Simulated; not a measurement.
MgS (rock salt): measured values beside static-lattice DFT from the program (plane waves, PAW), each functional on its own relaxed cell.

Basis and source of the measured values:
- a, V, B₀: static lattice; 0 K; corrected for zero-point motion; as given in Tamar Goldzak, Xiao Wang, Hong-Zhou Ye et al., The Journal of Chemical Physics (2022), arXiv:2208.04865
- ΔH_f: room temperature; 298 K; as given in Yubo Zhang, Daniil A. Kitchaev, Julia Yang et al., npj Computational Materials (2018), doi:10.1038/s41524-018-0065-z

| quantity | measured | PBE |
|---|---|---|
| a (Å) | 5.188 | ___ |
| V (Å³/atom) | 17.45 | ___ |
| B₀ (GPa) | 81.0 | ___ |
| ΔH_f (eV/atom) | -1.79 | ___ |

Q: What belongs in the gaps?

A: 
- a (Å), PBE: 5.230
- V (Å³/atom), PBE: 17.88
- B₀ (GPa), PBE: 73.9
- ΔH_f (eV/atom), PBE: -1.44

Errors where the measurement is reduced to the static lattice: a: PBE 0.8 %; V: PBE 2.4 %; B₀: PBE -8.8 %.

Where the basis is not the static lattice, differences also hold thermal and zero-point effects, which the calculations leave out.

The cell was relaxed under the symmetry of its start.

Potentials: the earlier of the program's two PAW sets.

The program is a plane-wave DFT code.

Formation energies count from the lowest solids of the elements computed at the same level, not from gases.
